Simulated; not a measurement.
According to the unnamed program at the r²SCAN level (PAW), CeO₂ in the fluorite structure (Fm-3m) relaxes to a = 5.438 Å. Ce has 8 nearest neighbours from 2.35 Å (cubic); O has 4 nearest neighbours from 2.35 Å (tetrahedral). Its formation energy from the elements is -3.68 eV/atom, with no fitted shifts.

It is gapped at this level: 2.16 eV (indirect). The valence maximum lies on the K–Γ line, 29 % of the way from K and the conduction minimum at L (4 equivalent valleys). Gap from r²SCAN with spin–orbit coupling: 2.09 eV. Electrons at the band edge weigh 1.4, 11, 11 mₑ (principal values). The hole mass is 1.1, 1.4, 2.1 mₑ (principal values).

The bulk modulus is 190 GPa. The relaxed-ion elastic constants in GPa are C11 = 362, C12 = 105, C44 = 54.6. The elastic constants imply a Debye temperature near 463 K. Perturbation theory gives ε∞ = 7.03. Letting the ions move raises it to ε0 = 28.5. Born charges are Ce +5.73, O -2.87 e. The phonon dispersion is stable (no imaginary branch). Without the LO–TO term the highest mode at Γ lies at 434 cm⁻¹. Bader charges are Ce +2.39, O -1.20 e.

Measured, for comparison: a (Å) 5.391 [0 K or low temperature; 0 K; as given in arXiv:2411.06536] against 5.438; B₀ (GPa) 220 [room temperature; as given in High Pressure Brillouin Spectroscopy and X-ray Diffraction of Cerium Dioxide, PMC8269805] against 190; ε∞ 5.31 [temperature not stated; as given in Toward a consistent prediction of defect chemistry in CeO2 (PMC9835833)] against 7.03. The calculation is for a static lattice.

The cell was relaxed with r²SCAN under the symmetry of its start. No spin polarisation was allowed. The 4f shell is in the valence. No Hubbard U is applied. The references are the lowest solids computed at this level, not always the standard phases (solids in place of the gases). Scalar-relativistic: spin–orbit coupling is off unless named, which matters more the heavier the elements.

Potentials: the earlier of the program's two PAW sets. The files were generated under PBE; for other functionals the program regenerates the frozen cores, and for LDA and PBEsol the local potential too.
